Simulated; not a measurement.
# AlH4+ (triplet): one geometry, many settings at distance Al1–H5 = 3.098 Å

What do other methods and options give for AlH4+ (triplet) at this geometry, and how long do they take?

The runs use an electronic-structure code, Gaussian basis; the settings change from run to run.

21 further runs of the same task are left out: 12 for a known fault of the program, 8 that didn't finish, 1 set aside as unsound or not needed.

## (1) The geometry

The geometry derives from a PBE0/def2-TZVP stationary point (not a proven minimum). One bond is set to the value named and the two fragments are kept rigid.

5 atoms, charge 1, spin multiplicity 3.

Atoms are counted from 1 here; the program's logs count them from 0.

Bond lengths: Al1–H2 1.663 Å, Al1–H3 1.663 Å, Al1–H4 1.663 Å. Angles: H2–Al1–H3 135.7°, H2–Al1–H4 64.5°, H3–Al1–H4 135.7°.

## (2) BCCD on ROHF/cc-pVDZ

Contents of in.yaml:

```yaml
crystal:
  periodic: [false, false, false]
  atoms:
    - {symbol: Al, position_ang: [-0.017761, 0.039424, 0.017439]}
    - {symbol: H, position_ang: [0.603419, 1.449853, 0.643355]}
    - {symbol: H, position_ang: [-0.642715, -1.367992, 0.646373]}
    - {symbol: H, position_ang: [-0.647656, 1.442945, -0.615260]}
    - {symbol: H, position_ang: [1.162405, -2.580153, -1.141280]}
basis:
  gaussian: {orbitals: cc-pVDZ, fitting: {mean_field: def2-universal-jkfit}}
total_charge: 1
magnetization: {spin_polarized: false, initial_magnetization: 2}
correlation: {method: bccd, electrons: outside_noble_gas}
output: {forces: true}
```

Command:

```sh
$ dft run in.yaml --threads 1 --pin off --events-out ev --progress --plain --max-ram 2393MiB
```

Standard output (excerpt; [...] marks lines left out):

```text
Functional definition: HF
  name "HF"
  cite "Fock, Z. Phys. 61, 126 (1930) doi:10.1007/BF01340294"
  parent pbe
[...]
200 factors; integrals over basis functions are off by at most 6.1e-1 eV
[...]
mean field -6632.83111116 eV, -243.7520474407 hartree, gradient 2.0e-6 eV, S^2 2.000000; 3 other end points of the search recorded, 0 dependent functions left out
determinant -6632.83111116 eV, -243.7520474407 hartree, with singles and doubles -6635.26741688 eV, -243.8415800244 hartree
determinant -6629.43168759 eV, -243.6271209286 hartree, with singles and doubles -6632.08015632 eV, -243.7244503593 hartree
5 core orbitals not correlated: weight in the atoms' cores, before any rotation towards them, 1.000 or more for the frozen orbitals, at most 0.000 for the correlated occupied ones
reference -6632.83111116 eV, -243.7520474407 hartree; 4, 2 occupied and 29, 31 virtual orbitals, 200 factors
second order -1.68297059 eV of doubles, -0.10990190 eV of singles
cycle   1  -2.40370992 eV  change   -1.1e-1 eV  update   1.9e-2
[...]
cycle  13  -2.40853114 eV  change    5.6e-7 eV  update   6.1e-7
[...]
Total energy: -6635.23964230 eV, -243.8405593275 hartree
Atom 0 at    -0.017761     0.039424     0.017439 Å, force    -1.120840    -1.316387     1.121351 eV/Å
Atom 1 at     0.603419     1.449853     0.643355 Å, force     0.261002     0.174003    -0.116261 eV/Å
Atom 2 at    -0.642715    -1.367992     0.646373 Å, force     0.702702     0.944579    -0.703676 eV/Å
Atom 3 at    -0.647656     1.442945    -0.615260 Å, force     0.116874     0.173207    -0.261257 eV/Å
Atom 4 at     1.162405    -2.580153    -1.141280 Å, force     0.040262     0.024599    -0.040156 eV/Å
Dipole moment:     0.139961     0.170990    -0.140061 e Å
```

Wall time 1.3 s (1 thread of Arm Neoverse V1, shared host).

From the report: correlation -2.4085 eV; largest double amplitude 0.04.

## (3) CASCI(2,9)/6-31G*

in.yaml: that of step 2 with these lines changed.

```diff
@@ -9,6 +9,7 @@
 basis:
-  gaussian: {orbitals: cc-pVDZ, fitting: {mean_field: def2-universal-jkfit}}
+  gaussian: {orbitals: "6-31G*"}
 total_charge: 1
 magnetization: {spin_polarized: false, initial_magnetization: 2}
-correlation: {method: bccd, electrons: outside_noble_gas}
+correlation: {active_space: {window: {electrons: 2, orbitals: 9}, fixed_orbitals: true}}
+accuracy: high
 output: {forces: true}
```

Same command.

Standard output (excerpt; [...] marks lines left out):

```text
Functional definition: HF
  name "HF"
  cite "Fock, Z. Phys. 61, 126 (1930) doi:10.1007/BF01340294"
  parent pbe
[...]
537 factors; integrals over basis functions are off by at most 3.8e-9 eV
[...]
mean field -6632.33696487 eV, -243.7338878996 hartree, gradient 1.1e-8 eV, S^2 2.000000; 0 other end points of the search recorded, 0 dependent functions left out
reference -6632.33696487 eV, -243.7338878996 hartree; 9, 7 occupied and 18, 20 virtual orbitals, 537 factors
state -6632.33734333 eV, -243.7339018077 hartree
[...]
Total energy: -6632.33734333 eV, -243.7339018077 hartree
Atom 0 at    -0.017761     0.039424     0.017439 Å, force    -1.320913    -1.280413     1.320027 eV/Å
Atom 1 at     0.603419     1.449853     0.643355 Å, force     0.171231     0.032584    -0.238464 eV/Å
Atom 2 at    -0.642715    -1.367992     0.646373 Å, force     0.851543     1.223426    -0.853156 eV/Å
Atom 3 at    -0.647656     1.442945    -0.615260 Å, force     0.239308     0.032960    -0.169976 eV/Å
Atom 4 at     1.162405    -2.580153    -1.141280 Å, force     0.058831    -0.008556    -0.058431 eV/Å
Dipole moment:     0.163660     0.192680    -0.163737 e Å
```

It took 0.42 s on 1 thread of Arm Neoverse V1, shared host.

From the report: 36 determinants; active occupations 1.00, 1.00, 0.00, 0.00, 0.00, 0.00, 0.00, 0.00, 0.00.

## (4) MRCISD+Q(4,6)/STO-3G

in.yaml: that of step 3 with these lines changed.

```diff
@@ -9,7 +9,6 @@
 basis:
-  gaussian: {orbitals: "6-31G*"}
+  gaussian: {orbitals: STO-3G}
 total_charge: 1
 magnetization: {spin_polarized: false, initial_magnetization: 2}
-correlation: {active_space: {window: {electrons: 2, orbitals: 9}, fixed_orbitals: true}}
-accuracy: high
-output: {forces: true}
+correlation: {method: fic_mrcisd_q, electrons: valence, active_space: {window: {electrons: 4, orbitals: 6}, states: [{multiplicity: 3, weights: [0.5, 1, 0.5]}], root: 2}}
+scf: {lower_state_search: full}
```

Same command.

Standard output (excerpt; [...] marks lines left out):

```text
Functional definition: HF
  name "HF"
  cite "Fock, Z. Phys. 61, 126 (1930) doi:10.1007/BF01340294"
  parent pbe
[...]
198 factors; integrals over basis functions are off by at most 2.7e-8 eV
[...]
mean field -6554.18168277 eV, -240.8617342581 hartree, gradient 9.1e-6 eV, S^2 2.000000; 6 other end points of the search recorded, 0 dependent functions left out
reference -6554.18168277 eV, -240.8617342581 hartree; 9, 7 occupied and 4, 6 virtual orbitals, 198 factors
state -6554.82259129 eV, -240.8852872114 hartree
state -6550.84110415 eV, -240.7389702581 hartree
state -6549.10382193 eV, -240.6751263141 hartree
contracted CI cycle   1: correlation 0.00000000 eV, 0.0000000000 hartree, residual 5.81e0 eV
contracted CI cycle   2: correlation -1.12505508 eV, -0.0413450115 hartree, residual 1.49e0 eV
contracted CI cycle   3: correlation -1.18105354 eV, -0.0434029169 hartree, residual 3.32e-1 eV
[...]
contracted CI cycle   2: correlation -1.64335244 eV, -0.0603920884 hartree, residual 1.57e0 eV
contracted CI cycle   3: correlation -1.74274361 eV, -0.0640446465 hartree, residual 4.13e-1 eV
contracted CI cycle   4: correlation -1.75344418 eV, -0.0644378851 hartree, residual 2.25e-1 eV
contracted CI cycle   5: correlation -1.75588006 eV, -0.0645274020 hartree, residual 1.00e-1 eV
contracted CI cycle   6: correlation -1.75626615 eV, -0.0645415905 hartree, residual 2.83e-2 eV
contracted CI cycle   7: correlation -1.75629608 eV, -0.0645426903 hartree, residual 9.68e-3 eV
contracted CI cycle   8: correlation -1.75630085 eV, -0.0645428658 hartree, residual 4.65e-3 eV
contracted CI cycle   9: correlation -1.75630230 eV, -0.0645429192 hartree, residual 2.66e-3 eV
contracted CI cycle  10: correlation -1.75630258 eV, -0.0645429294 hartree, residual 8.48e-4 eV
state -6549.10382193 eV, -240.6751263141 hartree; corrected -6551.07146248 eV, -240.7474357706 hartree
Total energy: -6551.07146248 eV, -240.7474357706 hartree
```

Run time: 0.99 s. Hardware: 1 thread of Arm Neoverse V1, shared host.

From the report: 112 determinants; active occupations (of the averaged states) 1.36, 1.27, 1.00, 0.34, 0.02, 0.01.

## (5) MRCISD+Q(relaxed)(2,4)/6-31G

Contents of in.yaml:

```yaml
crystal:
  periodic: [false, false, false]
  atoms:
    - {symbol: Al, position_ang: [-0.017761, 0.039424, 0.017439]}
    - {symbol: H, position_ang: [0.603419, 1.449853, 0.643355]}
    - {symbol: H, position_ang: [-0.642715, -1.367992, 0.646373]}
    - {symbol: H, position_ang: [-0.647656, 1.442945, -0.615260]}
    - {symbol: H, position_ang: [1.162405, -2.580153, -1.141280]}
basis:
  gaussian: {orbitals: 6-31G}
total_charge: 1
magnetization: {spin_polarized: false, initial_magnetization: 2}
correlation: {method: fic_mrcisd_q_relaxed, electrons: all, active_space: {window: {electrons: 2, orbitals: 4}}}
scf: {lower_state_search: off}
```

The command is unchanged.

Standard output (excerpt; [...] marks lines left out):

```text
Functional definition: HF
  name "HF"
  cite "Fock, Z. Phys. 61, 126 (1930) doi:10.1007/BF01340294"
  parent pbe
[...]
267 factors; integrals over basis functions are off by at most 1.6e-4 eV
[...]
mean field -6631.59017989 eV, -243.7064440577 hartree, gradient 1.2e-6 eV, S^2 2.000000; 0 other end points of the search recorded, 0 dependent functions left out
reference -6631.59017989 eV, -243.7064440577 hartree; 9, 7 occupied and 12, 14 virtual orbitals, 267 factors
state -6631.59059391 eV, -243.7064592728 hartree
contracted CI cycle   1: correlation 0.00000000 eV, 0.0000000000 hartree, residual 8.68e0 eV
contracted CI cycle   2: correlation -1.58380471 eV, -0.0582037497 hartree, residual 2.30e0 eV
contracted CI cycle   3: correlation -1.69387370 eV, -0.0622487104 hartree, residual 7.32e-1 eV
contracted CI cycle   4: correlation -1.70779270 eV, -0.0627602242 hartree, residual 2.57e-1 eV
contracted CI cycle   5: correlation -1.70999230 eV, -0.0628410579 hartree, residual 8.81e-2 eV
contracted CI cycle   6: correlation -1.71020388 eV, -0.0628488333 hartree, residual 3.13e-2 eV
contracted CI cycle   7: correlation -1.71022966 eV, -0.0628497809 hartree, residual 1.05e-2 eV
contracted CI cycle   8: correlation -1.71023310 eV, -0.0628499070 hartree, residual 4.28e-3 eV
contracted CI cycle   9: correlation -1.71023348 eV, -0.0628499212 hartree, residual 1.45e-3 eV
state -6631.59059391 eV, -243.7064592728 hartree; corrected -6633.41288856 eV, -243.7734273659 hartree
WARN: 2 active orbitals are nearly empty or full. The corrections depend on them more than the energy does, and are more stable in an active space without them
Total energy: -6633.41288856 eV, -243.7734273659 hartree
Checks for a lower state left out: stability, starts, cluster_reference, orbital_swaps, neighbouring_geometries, increment
```

Run time: 0.78 s. Hardware: 1 thread of Arm Neoverse V1, shared host.

From the report: 8 determinants; active occupations 1.00, 1.00, 0.00, 0.00. The report marks this result as in doubt.

## (6) MRCISD+Q(4,3)/cc-pVDZ

in.yaml: that of step 5 with these lines changed.

```diff
@@ -9,6 +9,5 @@
 basis:
-  gaussian: {orbitals: 6-31G}
+  gaussian: {orbitals: cc-pVDZ}
 total_charge: 1
 magnetization: {spin_polarized: false, initial_magnetization: 2}
-correlation: {method: fic_mrcisd_q_relaxed, electrons: all, active_space: {window: {electrons: 2, orbitals: 4}}}
-scf: {lower_state_search: off}
+correlation: {method: fic_mrcisd_q, electrons: outside_noble_gas, active_space: {window: {electrons: 4, orbitals: 3}, states: [{multiplicity: 3, weights: [1, 1]}]}}
```

Same command.

Standard output (excerpt; [...] marks lines left out):

```text
Functional definition: HF
  name "HF"
  cite "Fock, Z. Phys. 61, 126 (1930) doi:10.1007/BF01340294"
  parent pbe
[...]
701 factors; integrals over basis functions are off by at most 2.4e-7 eV
[...]
mean field -6632.83064488 eV, -243.7520303053 hartree, gradient 2.1e-6 eV, S^2 2.000000; 2 other end points of the search recorded, 0 dependent functions left out
reference -6632.83064488 eV, -243.7520303053 hartree; 9, 7 occupied and 29, 31 virtual orbitals, 701 factors
state -6632.69328326 eV, -243.7469823588 hartree
state -6628.70618580 eV, -243.6004592298 hartree
contracted CI cycle   1: correlation 0.00000000 eV, 0.0000000000 hartree, residual 1.06e1 eV
contracted CI cycle   2: correlation -2.33583171 eV, -0.0858402319 hartree, residual 2.03e0 eV
contracted CI cycle   3: correlation -2.44073999 eV, -0.0896955402 hartree, residual 6.02e-1 eV
[...]
contracted CI cycle   5: correlation -3.18746029 eV, -0.1171370052 hartree, residual 2.45e-1 eV
contracted CI cycle   6: correlation -3.18973408 eV, -0.1172205652 hartree, residual 1.16e-1 eV
contracted CI cycle   7: correlation -3.19016266 eV, -0.1172363153 hartree, residual 4.51e-2 eV
contracted CI cycle   8: correlation -3.19022049 eV, -0.1172384407 hartree, residual 1.59e-2 eV
contracted CI cycle   9: correlation -3.19022753 eV, -0.1172386992 hartree, residual 5.59e-3 eV
contracted CI cycle  10: correlation -3.19022868 eV, -0.1172387417 hartree, residual 2.95e-3 eV
contracted CI cycle  11: correlation -3.19022901 eV, -0.1172387536 hartree, residual 1.54e-3 eV
contracted CI cycle  12: correlation -3.19022909 eV, -0.1172387567 hartree, residual 7.85e-4 eV
contracted CI cycle  13: correlation -3.19022911 eV, -0.1172387574 hartree, residual 3.80e-4 eV
state -6628.70618580 eV, -243.6004592298 hartree; corrected -6632.46168082 eV, -243.7384711262 hartree
Total energy: -6633.89838083 eV, -243.7912688776 hartree
```

Wall time 0.87 s (1 thread of Arm Neoverse V1, shared host).

From the report: 4 determinants; active occupations (of the averaged states) 1.50, 1.50, 1.00.

## (7) CISDT/6-31G

in.yaml: that of step 6 with these lines changed.

```diff
@@ -9,5 +9,5 @@
 basis:
-  gaussian: {orbitals: cc-pVDZ}
+  gaussian: {orbitals: 6-31G}
 total_charge: 1
 magnetization: {spin_polarized: false, initial_magnetization: 2}
-correlation: {method: fic_mrcisd_q, electrons: outside_noble_gas, active_space: {window: {electrons: 4, orbitals: 3}, states: [{multiplicity: 3, weights: [1, 1]}]}}
+correlation: {active_space: {ras: {orbitals: [2, 2, 12], electrons: 6, max_holes: 3, max_particles: 3}, fixed_orbitals: true}}
```

Launched as before.

Standard output:

```text
Functional definition: HF
  name "HF"
  cite "Fock, Z. Phys. 61, 126 (1930) doi:10.1007/BF01340294"
  parent pbe
  exchange = exact_x
  correlation = 0
267 factors; integrals over basis functions are off by at most 1.6e-4 eV
mean field evaluation 1: about -6630.6076 eV, gradient 7.8e0 eV
mean field evaluation 2: about -6630.6105 eV, gradient 7.8e0 eV
mean field evaluation 4: about -6631.5884 eV, gradient 4.2e-1 eV
mean field evaluation 8: about -6631.5902 eV, gradient 3.6e-4 eV
mean field evaluation 16: about -6631.2711 eV, gradient 2.4e0 eV
mean field -6631.59017989 eV, -243.7064440577 hartree, gradient 1.2e-6 eV, S^2 2.000000; 2 other end points of the search recorded, 0 dependent functions left out
reference -6631.59017989 eV, -243.7064440577 hartree; 9, 7 occupied and 12, 14 virtual orbitals, 267 factors
state -6633.28093972 eV, -243.7685783353 hartree
Total energy: -6633.28093972 eV, -243.7685783353 hartree
```

It took 0.48 s on 1 thread of Arm Neoverse V1, shared host.

From the report: 22,244 determinants.

## (8) The runs in one table

Where basis and cores are those of an earlier FCI/cc-pVDZ run (-6635.2957 eV), and the state is the same kind, the miss against it is given. † marks a result that the program doubts.

| level | correlated | functions | energy (eV) | from FCI (meV) | time |
| --- | --- | --- | --- | --- | --- |
| BCCD on ROHF/cc-pVDZ | outside noble gas | 38 | -6635.2396 | 56.1 | 1.3 s |
| CASCI(2,9)/6-31G* |  | 27 | -6632.3373 |  | 0.42 s |
| MRCISD+Q(4,6)/STO-3G (excited root 2 of an average) | valence | 13 | -6551.0715 |  | 0.99 s |
| MRCISD+Q(relaxed)(2,4)/6-31G † | all | 21 | -6633.4129 |  | 0.78 s |
| MRCISD+Q(4,3)/cc-pVDZ (mean of several states) | outside noble gas | 38 | -6633.8984 |  | 0.87 s |
| CISDT/6-31G | outside noble gas | 21 | -6633.2809 |  | 0.48 s |

## (9) Outcome

| quantity | value |
| --- | --- |
| runs | 6 |
| quickest | CASCI(2,9)/6-31G*, 0.42 s |
| slowest | BCCD on ROHF/cc-pVDZ, 1.3 s |

Total energies in different bases, with other cores or another treatment of relativity can't be set against each other. BCCD on ROHF/cc-pVDZ took 3 times as long as CASCI(2,9)/6-31G*; the jobs differ in more than the method.
